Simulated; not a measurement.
# C₂H₂ClNS: single points with varied inputs

How do the results and run time of C₂H₂ClNS respond when the settings are drawn wide?

Computed with an electronic-structure code, Gaussian basis. Level: the settings change from run to run.

**1. The molecule**

An earlier PBE0-D4 in a triple-zeta def2 set relaxation fixed the geometry.

SMILES `N=C(Cl)C=S`, 7 atoms, charge 0, spin multiplicity 1.

Atoms are counted from 1 here; the program's logs count them from 0.

Bond lengths: N1–C2 1.252 Å, N1–H6 1.025 Å, C2–Cl3 1.737 Å, C2–C4 1.489 Å, C4–S5 1.604 Å, C4–H7 1.089 Å. Angles: C2–N1–H6 108.6°, N1–C2–Cl3 119.8°, N1–C2–C4 127.4°, Cl3–C2–C4 112.8°, C2–C4–S5 123.4°, C2–C4–H7 115.0°, S5–C4–H7 121.6°.

**2. SPW92/aug-pcseg-2**

This run has finite nuclei.

File in.yaml:

```yaml
crystal:
  periodic: [false, false, false]
  atoms:
    - {symbol: N, position_ang: [-0.482845, 0.102462, 1.470669]}
    - {symbol: C, position_ang: [0.195392, -0.333448, 0.512788]}
    - {symbol: Cl, position_ang: [1.366976, -1.587251, 0.783760]}
    - {symbol: C, position_ang: [0.133602, 0.099010, -0.910256]}
    - {symbol: S, position_ang: [-0.856321, 1.241943, -1.444399]}
    - {symbol: H, position_ang: [-1.113757, 0.830915, 1.120726]}
    - {symbol: H, position_ang: [0.818152, -0.421529, -1.578987]}
basis:
  gaussian: {orbitals: aug-pcseg-2, nuclear_model: gaussian}
hamiltonian: {xc: {name: SPW92}}
```

Run with:

```sh
$ dft run in.yaml --threads 2 --pin off --events-out ev --progress --plain --max-ram 4352MiB
```

The log of the run:

```text
Functional definition: SPW92
  name "SPW92"
  cite "Dirac, Proc. Camb. Phil. Soc. 26, 376 (1930) doi:10.1017/S0305004100016108"
  cite "Slater, Phys. Rev. 81, 385 (1951) doi:10.1103/PhysRev.81.385"
  cite "Perdew & Wang, Phys. Rev. B 45, 13244 (1992) doi:10.1103/PhysRevB.45.13244"
  exchange = slater_x
  correlation = pw_c
1355 factors; their error is unknown
mean field evaluation 1: about -26825.6095 eV, gradient 9.7e1 eV
mean field evaluation 2: about -26658.2710 eV, gradient 2.2e2 eV
mean field evaluation 4: about -26839.1305 eV, gradient 5.6e1 eV
mean field evaluation 8: about -26847.3151 eV, gradient 1.1e0 eV
mean field evaluation 16: about -26847.2626 eV, gradient 2.5e-3 eV
mean field -26847.26258350 eV, -986.6187022154 hartree, gradient 2.1e-5 eV, S^2 0.000000; 0 other end points of the search recorded, 0 dependent functions left out
reference -26847.26265221 eV, -986.6187047405 hartree; 27, 27 occupied and 257, 257 virtual orbitals, 1355 factors
Total energy: -26847.26265221 eV, -986.6187047405 hartree
```

Run time: 3.4 s. Hardware: 2 threads of Arm Neoverse V1, shared host.

**3. PBEsol/aug-cc-pVTZ**

Options: charge +1, multiplicity 2, restricted open-shell orbitals, coordinates scaled by 0.96, D4 dispersion.

File in.yaml:

```yaml
crystal:
  periodic: [false, false, false]
  atoms:
    - {symbol: N, position_ang: [-0.463531, 0.098364, 1.411842]}
    - {symbol: C, position_ang: [0.187576, -0.320110, 0.492277]}
    - {symbol: Cl, position_ang: [1.312297, -1.523761, 0.752410]}
    - {symbol: C, position_ang: [0.128258, 0.095049, -0.873846]}
    - {symbol: S, position_ang: [-0.822068, 1.192265, -1.386623]}
    - {symbol: H, position_ang: [-1.069206, 0.797678, 1.075897]}
    - {symbol: H, position_ang: [0.785426, -0.404668, -1.515827]}
basis:
  gaussian: {orbitals: aug-cc-pVTZ}
total_charge: 1
magnetization: {spin_polarized: false, initial_magnetization: 1}
hamiltonian: {xc: {name: PBEsol}, dispersion: d4}
output: {forces: true}
```

The command is unchanged.

The log of the run, shortened:

```text
Functional definition: PBEsol
  name "PBEsol"
  cite "Perdew et al., Phys. Rev. Lett. 100, 136406 (2008) doi:10.1103/PhysRevLett.100.136406"
  cite "Perdew, Burke & Ernzerhof, Phys. Rev. Lett. 77, 3865 (1996) doi:10.1103/PhysRevLett.77.3865"
  parent pbesol
[...]
1408 factors; their error is unknown
[...]
mean field -26881.35580385 eV, -987.8716049540 hartree, gradient 1.1e-5 eV, S^2 0.750000; 10 other end points of the search recorded, 0 dependent functions left out
[...]
reference -26881.35585502 eV, -987.8716068345 hartree; 27, 26 occupied and 257, 258 virtual orbitals, 1408 factors
Total energy: -26881.41526870 eV, -987.8737902469 hartree
Atom 0 at    -0.463531     0.098364     1.411842 Å, force    -1.972389     1.085643     3.465823 eV/Å
Atom 1 at     0.187576    -0.320110     0.492277 Å, force     2.868889    -2.867385    -0.111297 eV/Å
Atom 2 at     1.312297    -1.523761     0.752410 Å, force     1.309980    -1.300749    -0.075208 eV/Å
Atom 3 at     0.128258     0.095049    -0.873846 Å, force    -0.146134     0.247563    -0.397494 eV/Å
Atom 4 at    -0.822068     1.192265    -1.386623 Å, force    -1.714714     2.222188    -1.842682 eV/Å
Atom 5 at    -1.069206     0.797678     1.075897 Å, force    -1.731690     1.642994     0.413628 eV/Å
Atom 6 at     0.785426    -0.404668    -1.515827 Å, force     1.386059    -1.030255    -1.452770 eV/Å
Dipole moment:    -0.314835     0.506544    -0.724609 e Å
```

Wall time 58 s (2 threads of Arm Neoverse V1, shared host); peak memory 1.2 GiB.

Largest force 4.133 eV/Å.

**4. SPW92/aug-cc-pVTZ**

Set apart from the defaults: atoms shaken by 0.03 Å.

File in.yaml:

```yaml
crystal:
  periodic: [false, false, false]
  atoms:
    - {symbol: N, position_ang: [-0.495499, 0.125187, 1.449084]}
    - {symbol: C, position_ang: [0.139902, -0.372602, 0.466678]}
    - {symbol: Cl, position_ang: [1.335249, -1.585325, 0.761148]}
    - {symbol: C, position_ang: [0.119385, 0.101300, -0.929204]}
    - {symbol: S, position_ang: [-0.857464, 1.257698, -1.418102]}
    - {symbol: H, position_ang: [-1.084253, 0.745702, 1.124536]}
    - {symbol: H, position_ang: [0.838875, -0.443637, -1.607182]}
basis:
  gaussian: {orbitals: aug-cc-pVTZ}
hamiltonian: {xc: {name: SPW92}}
```

Same command.

The log of the run:

```text
Functional definition: SPW92
  name "SPW92"
  cite "Dirac, Proc. Camb. Phil. Soc. 26, 376 (1930) doi:10.1017/S0305004100016108"
  cite "Slater, Phys. Rev. 81, 385 (1951) doi:10.1103/PhysRev.81.385"
  cite "Perdew & Wang, Phys. Rev. B 45, 13244 (1992) doi:10.1103/PhysRevB.45.13244"
  exchange = slater_x
  correlation = pw_c
1408 factors; their error is unknown
mean field evaluation 1: about -26823.7106 eV, gradient 1.0e2 eV
mean field evaluation 2: about -26657.0225 eV, gradient 2.2e2 eV
mean field evaluation 4: about -26835.6083 eV, gradient 6.7e1 eV
mean field evaluation 8: about -26846.5869 eV, gradient 3.2e-1 eV
mean field evaluation 16: about -26846.5357 eV, gradient 1.2e-3 eV
mean field -26846.53566324 eV, -986.5919883887 hartree, gradient 6.1e-5 eV, S^2 0.000000; 0 other end points of the search recorded, 0 dependent functions left out
reference -26846.53572381 eV, -986.5919906145 hartree; 27, 27 occupied and 257, 257 virtual orbitals, 1408 factors
Total energy: -26846.53572381 eV, -986.5919906145 hartree
```

Run time: 3.2 s. Hardware: 2 threads of Arm Neoverse V1, shared host.

**5. r2SCAN/ANO-RCC-VTZP**

Options: rVV10 dispersion.

File in.yaml:

```yaml
crystal:
  periodic: [false, false, false]
  atoms:
    - {symbol: N, position_ang: [-0.482845, 0.102462, 1.470669]}
    - {symbol: C, position_ang: [0.195392, -0.333448, 0.512788]}
    - {symbol: Cl, position_ang: [1.366976, -1.587251, 0.783760]}
    - {symbol: C, position_ang: [0.133602, 0.099010, -0.910256]}
    - {symbol: S, position_ang: [-0.856321, 1.241943, -1.444399]}
    - {symbol: H, position_ang: [-1.113757, 0.830915, 1.120726]}
    - {symbol: H, position_ang: [0.818152, -0.421529, -1.578987]}
basis:
  gaussian: {orbitals: ANO-RCC-VTZP}
hamiltonian: {xc: {name: r2SCAN}, dispersion: rvv10}
```

The command is unchanged.

The log of the run, shortened:

```text
Functional definition: r2SCAN+rVV10
  name "r2SCAN+rVV10"
  cite "Furness, Kaplan, Ning, Perdew & Sun, J. Phys. Chem. Lett. 11, 8208 (2020) doi:10.1021/acs.jpclett.0c02405"
  cite "Furness, Kaplan, Ning, Perdew & Sun, J. Phys. Chem. Lett. 11, 9248 (2020) doi:10.1021/acs.jpclett.0c03077"
  cite "Vydrov & Van Voorhis, J. Chem. Phys. 133, 244103 (2010) doi:10.1063/1.3521275"
  cite "Sabatini, Gorni & de Gironcoli, Phys. Rev. B 87, 041108(R) (2013) doi:10.1103/PhysRevB.87.041108"
  cite "Ning et al., Phys. Rev. B 106, 075422 (2022) doi:10.1103/PhysRevB.106.075422"
  parent "r2scan"
[...]
1422 factors; their error is unknown
[...]
mean field -27019.93800722 eV, -992.9644069936 hartree, gradient 6.1e-5 eV, S^2 0.000000; 0 other end points of the search recorded, 0 dependent functions left out
reference -27019.93802701 eV, -992.9644077207 hartree; 27, 27 occupied and 159, 159 virtual orbitals, 1422 factors
Total energy: -27019.93802701 eV, -992.9644077207 hartree
Relativity: scalar
```

It took 13 s on 2 threads of Arm Neoverse V1, shared host.

**6. revPBE0/cc-pVDZ**

Set apart from the defaults: charge +1, multiplicity 2, relativity set to scalar.

in.yaml, as its differences from that of step 5:

```diff
@@ -11,3 +11,6 @@
 basis:
-  gaussian: {orbitals: ANO-RCC-VTZP}
-hamiltonian: {xc: {name: r2SCAN}, dispersion: rvv10}
+  gaussian: {orbitals: cc-pVDZ}
+total_charge: 1
+magnetization: {spin_polarized: true, initial_magnetization: 1}
+hamiltonian: {xc: {name: revPBE0}, pseudopotentials: {relativity: scalar}}
+output: {forces: true}
```

Same command.

The log of the run, shortened:

```text
Functional definition: revPBE0
  name "revPBE0"
  cite "Zhang & Yang, Phys. Rev. Lett. 80, 890 (1998) doi:10.1103/PhysRevLett.80.890"
  cite "Adamo & Barone, J. Chem. Phys. 110, 6158 (1999) doi:10.1063/1.478522"
  cite "Perdew, Burke & Ernzerhof, Phys. Rev. Lett. 77, 3865 (1996) doi:10.1103/PhysRevLett.77.3865"
[...]
873 factors; integrals over basis functions are off by at most 1.3e-3 eV
[...]
mean field -27000.07143911 eV, -992.2343240816 hartree, gradient 4.7e-5 eV, S^2 0.769093; 7 other end points of the search recorded, 0 dependent functions left out
[...]
reference -27000.07146494 eV, -992.2343250306 hartree; 27, 26 occupied and 61, 62 virtual orbitals, 873 factors
Total energy: -27000.07146494 eV, -992.2343250306 hartree
Relativity: scalar
Atom 0 at    -0.482845     0.102462     1.470669 Å, force    -0.730426     0.622658     0.439302 eV/Å
Atom 1 at     0.195392    -0.333448     0.512788 Å, force     1.196905    -1.192979    -0.056528 eV/Å
Atom 2 at     1.366976    -1.587251     0.783760 Å, force    -0.167970     0.222783    -0.202096 eV/Å
Atom 3 at     0.133602     0.099010    -0.910256 Å, force     0.078452    -0.222564     0.546191 eV/Å
Atom 4 at    -0.856321     1.241943    -1.444399 Å, force    -0.289900     0.469436    -0.668426 eV/Å
Atom 5 at    -1.113757     0.830915     1.120726 Å, force    -0.295733     0.162910     0.519609 eV/Å
Atom 6 at     0.818152    -0.421529    -1.578987 Å, force     0.208671    -0.062243    -0.578052 eV/Å
Dipole moment:    -0.448448     0.719177    -1.022313 e Å
```

It took 7 s on 2 threads of Arm Neoverse V1, shared host.

Largest force 1.691 eV/Å, ⟨S²⟩ 0.769.

**7. wB97/aug-cc-pVDZ**

Options: atoms shaken by 0.15 Å, finite nuclei, high accuracy, the search for lower states set to off.

File in.yaml:

```yaml
crystal:
  periodic: [false, false, false]
  atoms:
    - {symbol: N, position_ang: [-0.602846, 0.161423, 1.344912]}
    - {symbol: C, position_ang: [0.501357, -0.165446, 0.400462]}
    - {symbol: Cl, position_ang: [1.433836, -1.524111, 0.906764]}
    - {symbol: C, position_ang: [0.037400, 0.161359, -0.774664]}
    - {symbol: S, position_ang: [-0.961681, 1.233663, -1.453506]}
    - {symbol: H, position_ang: [-1.024415, 0.908027, 1.275963]}
    - {symbol: H, position_ang: [0.932667, -0.304085, -1.618812]}
basis:
  gaussian: {orbitals: aug-cc-pVDZ, nuclear_model: gaussian}
hamiltonian: {xc: {name: wB97}}
accuracy: high
scf: {lower_state_search: off}
output: {forces: true}
```

Same command.

The log of the run, shortened:

```text
Functional definition: wB97
  name "wB97"
  cite "Chai & Head-Gordon, J. Chem. Phys. 128, 084106 (2008) doi:10.1063/1.2834918"
  cite "Becke, J. Chem. Phys. 107, 8554 (1997) doi:10.1063/1.475007"
[...]
  # The coefficients of nought are those of the uniform gas.
[...]
      + integral(e_c_pw_opposite_spin*poly(b97_u_opposite, 1, cos1, cos2, cos3, cos4))
[...]
2815 factors; integrals over basis functions are off by at most 3.3e-9 eV
810 factors; integrals over basis functions are off by at most 2.4e-9 eV
[...]
mean field -26948.34537043 eV, -990.3334261189 hartree, gradient 1.4e-8 eV, S^2 0.000000; 0 other end points of the search recorded, 0 dependent functions left out
[...]
reference -26948.34536884 eV, -990.3334260603 hartree; 27, 27 occupied and 114, 114 virtual orbitals, 2815 factors
Total energy: -26948.34536884 eV, -990.3334260603 hartree
Atom 0 at    -0.602846     0.161423     1.344912 Å, force    12.328689   -12.969167     0.050172 eV/Å
Atom 1 at     0.501357    -0.165446     0.400462 Å, force    -6.858637    -0.244217    12.404589 eV/Å
Atom 2 at     1.433836    -1.524111     0.906764 Å, force     0.017407     0.818157    -0.723050 eV/Å
Atom 3 at     0.037400     0.161359    -0.774664 Å, force     3.967022     0.682892   -11.328948 eV/Å
Atom 4 at    -0.961681     1.233663    -1.453506 Å, force    -0.613660     0.216159     0.310189 eV/Å
Atom 5 at    -1.024415     0.908027     1.275963 Å, force    -5.944482    10.701880    -2.558659 eV/Å
Atom 6 at     0.932667    -0.304085    -1.618812 Å, force    -2.896339     0.794296     1.845708 eV/Å
Dipole moment:     0.202828    -0.003165    -0.044152 e Å
Checks for a lower state left out: stability, starts, cluster_reference, orbital_swaps, neighbouring_geometries, increment
```

Wall time 28 s (2 threads of Arm Neoverse V1, shared host); peak memory 0.56 GiB.

Largest force 17.894 eV/Å, dipole 1.00 D.

**8. SPW92/def2-mTZVP**

This run has a grid of angular degree 23.

File in.yaml:

```yaml
crystal:
  periodic: [false, false, false]
  atoms:
    - {symbol: N, position_ang: [-0.482845, 0.102462, 1.470669]}
    - {symbol: C, position_ang: [0.195392, -0.333448, 0.512788]}
    - {symbol: Cl, position_ang: [1.366976, -1.587251, 0.783760]}
    - {symbol: C, position_ang: [0.133602, 0.099010, -0.910256]}
    - {symbol: S, position_ang: [-0.856321, 1.241943, -1.444399]}
    - {symbol: H, position_ang: [-1.113757, 0.830915, 1.120726]}
    - {symbol: H, position_ang: [0.818152, -0.421529, -1.578987]}
basis:
  gaussian: {orbitals: def2-mTZVP, final_grid: {core_spheres: 8, valence_spheres: 7, degree: 23}}
hamiltonian: {xc: {name: SPW92}}
```

Same command.

The log of the run:

```text
Functional definition: SPW92
  name "SPW92"
  cite "Dirac, Proc. Camb. Phil. Soc. 26, 376 (1930) doi:10.1017/S0305004100016108"
  cite "Slater, Phys. Rev. 81, 385 (1951) doi:10.1103/PhysRev.81.385"
  cite "Perdew & Wang, Phys. Rev. B 45, 13244 (1992) doi:10.1103/PhysRevB.45.13244"
  exchange = slater_x
  correlation = pw_c
1049 factors; their error is unknown
mean field evaluation 1: about -26828.8055 eV, gradient 8.7e1 eV
mean field evaluation 2: about -26712.7811 eV, gradient 1.9e2 eV
mean field evaluation 4: about -26840.0945 eV, gradient 5.0e1 eV
mean field evaluation 8: about -26845.8836 eV, gradient 6.4e-1 eV
mean field evaluation 16: about -26845.8496 eV, gradient 1.9e-4 eV
mean field -26845.84956283 eV, -986.5667746638 hartree, gradient 2.4e-5 eV, S^2 0.000000; 0 other end points of the search recorded, 0 dependent functions left out
reference -26845.84959793 eV, -986.5667759533 hartree; 27, 27 occupied and 80, 80 virtual orbitals, 1049 factors
Total energy: -26845.84959793 eV, -986.5667759533 hartree
```

Wall time 0.55 s (2 threads of Arm Neoverse V1, shared host).

**9. wPBEh/def2-TZVPD**

Options: atoms shaken by 0.03 Å, the search for lower states set to light.

File in.yaml:

```yaml
crystal:
  periodic: [false, false, false]
  atoms:
    - {symbol: N, position_ang: [-0.484037, 0.086397, 1.494806]}
    - {symbol: C, position_ang: [0.170683, -0.316997, 0.482027]}
    - {symbol: Cl, position_ang: [1.349032, -1.614009, 0.778186]}
    - {symbol: C, position_ang: [0.102422, 0.144846, -0.879588]}
    - {symbol: S, position_ang: [-0.809062, 1.253450, -1.480634]}
    - {symbol: H, position_ang: [-1.158980, 0.825524, 1.079326]}
    - {symbol: H, position_ang: [0.829971, -0.438104, -1.583334]}
basis:
  gaussian: {orbitals: def2-TZVPD}
hamiltonian: {xc: {name: wPBEh}}
scf: {lower_state_search: light}
```

The command is unchanged.

The log of the run, shortened:

```text
Functional definition: wPBEh
  name "wPBEh"
  cite "Heyd, Scuseria & Ernzerhof, J. Chem. Phys. 118, 8207 (2003) doi:10.1063/1.1564060"
  cite "Krukau, Vydrov, Izmaylov & Scuseria, J. Chem. Phys. 125, 224106 (2006) doi:10.1063/1.2404663"
  cite "Heyd & Scuseria, J. Chem. Phys. 120, 7274 (2004) doi:10.1063/1.1668634"
  cite "Ernzerhof & Perdew, J. Chem. Phys. 109, 3313 (1998) doi:10.1063/1.476928"
  cite "Perdew, Burke & Ernzerhof, Phys. Rev. Lett. 77, 3865 (1996) doi:10.1103/PhysRevLett.77.3865"
  parent pbe
[...]
1252 factors; their error is unknown
117 factors; integrals over basis functions are off by at most 1.0e-5 eV
[...]
mean field -26944.28076607 eV, -990.1840546637 hartree, gradient 3.1e-5 eV, S^2 0.000000; 0 other end points of the search recorded, 0 dependent functions left out
reference -26944.28083546 eV, -990.1840572138 hartree; 27, 27 occupied and 194, 194 virtual orbitals, 1252 factors
Total energy: -26944.28083546 eV, -990.1840572138 hartree
```

Wall time 6 s (2 threads of Arm Neoverse V1, shared host).

**10. The runs in one table**

| level | charge | multiplicity | geometry | functions | energy (eV) | time |
| --- | --- | --- | --- | --- | --- | --- |
| SPW92/aug-pcseg-2 | 0 | 1 | relaxed | 284 | -26847.263 | 3.4 s |
| PBEsol/aug-cc-pVTZ | 1 | 2 | scaled | 284 | -26881.415 | 58 s |
| SPW92/aug-cc-pVTZ | 0 | 1 | shaken | 284 | -26846.536 | 3.2 s |
| r2SCAN/ANO-RCC-VTZP | 0 | 1 | relaxed | 186 | -27019.938 | 13 s |
| revPBE0/cc-pVDZ | 1 | 2 | relaxed | 88 | -27000.071 | 7 s |
| wB97/aug-cc-pVDZ | 0 | 1 | shaken | 141 | -26948.345 | 28 s |
| SPW92/def2-mTZVP | 0 | 1 | relaxed | 107 | -26845.850 | 0.55 s |
| wPBEh/def2-TZVPD | 0 | 1 | shaken | 221 | -26944.281 | 6 s |

**11. Outcome**

```
                                         quantity                     value
                                             runs                         8
                                         quickest  SPW92/def2-mTZVP, 0.55 s
                                          slowest  PBEsol/aug-cc-pVTZ, 58 s
spread of total energies, same state and geometry                  174.1 eV
```

**Reading.** PBEsol/aug-cc-pVTZ took 105 times as long as SPW92/def2-mTZVP. The jobs differ in tasks and options as well as level. Total energies at one charge and spin differ by 174 eV between levels, so only differences within one level mean anything. Some of these runs are scalar-relativistic and others not, which shifts the totals of all-electron atoms past neon by eV; core potentials, where a basis has them, take the core out of the total altogether.
